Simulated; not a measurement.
# Redistribution: C2H5Cl + C3H9N → C2H7N + C3H7Cl

Species: C2H5Cl (chloroethane) `CCCl`, singlet; C3H9N (isopropylamine) `CC(C)N`, singlet; C2H7N (ethanamine) `CCN`, singlet; C3H7Cl (2-chloropropane) `CC(C)Cl`, singlet. The partners trade Cl for NH2; both sit on C, so the bond types are kept.

Shapes, held fixed at every level: PBE0-D4/def2-TZVP. Flexible molecules stand in one conformer, not always the lowest. Programs: an electronic-structure code. The zero-point and thermal change to 298 K, harmonic and unscaled (PBE0-D4/def2-TZVP), is +0.2 kJ/mol.

**What was measured.** Tabulated heats of formation (Active Thermochemical Tables, CRC Handbook of Chemistry and Physics): C2H5Cl -111.2 (ATcT); C3H9N -83.7 (CRC); C2H7N -47.5 (CRC); C3H7Cl -144.9 (CRC) kJ/mol, which give ΔH(298 K) = +2.5 kJ/mol.

```
               level                   kind  ΔH (kJ/mol)  computed − measured
    SPW92/def2-TZVPP                    LDA         +0.4                 -2.2
   PBE-D4/def2-TZVPP                    GGA         -0.7                 -3.2
 B3LYP-D4/def2-TZVPP          global hybrid         -0.2                 -2.7
 BHLYP-D4/def2-TZVPP          global hybrid         +0.4                 -2.1
        MP2/def2-SVP    perturbation theory         -1.6                 -4.1
     CCSD/def2-TZVPP  coupled cluster or CI         +1.3                 -1.2
CCSD(T)/CBS estimate  coupled cluster or CI         +0.8                 -1.7
```

Nearest: CCSD/def2-TZVPP (-1.2); farthest: MP2/def2-SVP (-4.1). 7 of 7 levels lie within 10 kJ/mol. The heats of C3H7Cl come from older tables and can be uncertain by 10 kJ/mol or more. The CBS estimate extrapolates MP2 from def2-TZVPP and def2-QZVPP and adds CCSD(T) − MP2 in the triple-zeta set, cores frozen.

Timing: 28 of the runs behind this (inputs of 8 to 13 atoms) took 0.65 s to 6.8 min of wall time each (median 3 s), on 2 to 4 threads of Arm Neoverse V1 or Arm Neoverse V2 (where recorded). Of these: PBE-D4/def2-TZVPP single point (4 runs), 1.2 to 3.8 s each; PBE0-D4/def2-TZVP vibrational analysis (4 runs), 47 s to 3.4 min each. The times give a sense of scale, and aren't a controlled comparison. Some hosts were shared with other jobs. The program was a development build.
